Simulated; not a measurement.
### Question
KBr (rock salt, space group No. 225) is relaxed with LDA in a plane-wave PAW code. What lattice parameters of the conventional cell result?

### Answer
a = 6.372 Å.

### Question
Is it a metal or does it have a gap at this level?

### Answer
A gap of 4.32 eV, direct.

Measured, for comparison: gap (eV) 7.40 [temperature not stated; as given in arXiv:cond-mat/9809176] against 4.32 (no spin–orbit coupling); a (Å) 6.541 [0 K or low temperature; as given in Klaus Doll, Hermann Stoll, Physical review. B, Condensed matter (1998), arXiv:cond-mat/9801031] against 6.372. The calculation is for a static lattice.

Space group Fm-3m (rock salt). The cell was relaxed with LDA under the symmetry of its start; phonons on a q-mesh show no instability. Scalar-relativistic: spin–orbit coupling is off unless named, which matters more the heavier the elements.

Potentials: the later of the program's two PAW sets.
